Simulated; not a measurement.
AgF:
```
CELL_PARAMETERS angstrom
      0.00000     2.51147     2.51147
      2.51147     0.00000     2.51147
      2.51147     2.51147     0.00000
ATOMIC_POSITIONS crystal
  Ag 0.00000 0.00000 0.00000
  F  0.50000 0.50000 0.50000
```

Relaxed with PBE. Special points in fractions of this cell's reciprocal vectors: Γ (0.000, 0.000, 0.000); X (0.500, 0.000, 0.500); U (0.625, 0.250, 0.625); K (0.375, 0.375, 0.750); L (0.500, 0.500, 0.500); W (0.500, 0.250, 0.750).

Q: List the band energies nearest the Fermi level at these points for PBE (plane waves, PAW).

A: In eV from the Fermi level; about four levels below and three above (degenerate sets whole), none deeper than 8.9 eV; … stands for higher levels left out; points with the same levels are listed once.

```csv
k,below,above
Γ,-1.74 -1.74 -1.74 -1.42 -1.42 -0.37,…
X,-1.44 -1.15 -1.03 -1.03,5.24 …
U,-1.13 -1.13 -1.09 -0.52,5.88 …
L,-1.24 -1.24 -1.14 -0.03 -0.03,4.95 …
W,-1.42 -1.42 -1.35 -1.03 -0.41,6.09 …
```

Space group Fm-3m (rock salt). The workflow started from a Materials Project entry (that database holds measured and hypothetical structures alike); the Crystallography Open Database files this formula in space group No. 225, but the cells were not matched. Its standing as an ambient phase is unchecked. The PBE relaxation kept the symmetry of its start; whether a distortion lowers the energy is not shown. The run is not spin-polarised. The measured gap is 2.80 eV (0 K or low temperature; 5 K; as given in arXiv:1206.3780), which this level misses. Scalar-relativistic: spin–orbit coupling is off unless named, which matters more the heavier the elements.

Potentials: the later of the program's two PAW sets.
